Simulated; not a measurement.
Work function of Be(0001) slab by several functionals

All runs by the program (plane waves, PAW, no spin-orbit coupling): 8 layers on the in-plane lattice of PBE, ions relaxed at each level.

| level | work function (eV) | rough cost against PBE (one kind of shared host) |
|---|---|---|
| LDA | [?] | within a factor of 2 |
| PBE | 5.33 | 1 |
| PBEsol | 5.40 | within a factor of 2 |
| r2SCAN | [?] | within a factor of 2 |

Problem. Complete the blanks.

Solution. 
- LDA, work function (eV): 5.54
- r2SCAN, work function (eV): 5.39

Problem. Which level lies nearest to the value measured on a polycrystalline sample, and on which side of it does PBE lie?

Solution. Measured (a polycrystalline sample, not this face): 4.98 eV (measured; Richard Tran, Xiang-Guo Li, Joseph H. Montoya et al., Surface Science (2019), arXiv:1902.07811). Differences from it: LDA +0.56, PBE +0.35, PBEsol +0.42, r2SCAN +0.41 eV. Nearest is PBE, which lies above it. Work functions differ from face to face, and a polycrystalline sample mixes faces, so these differences are not the functionals' errors for Be(0001) and don't show which is best for it.

The program is a first-principles code.
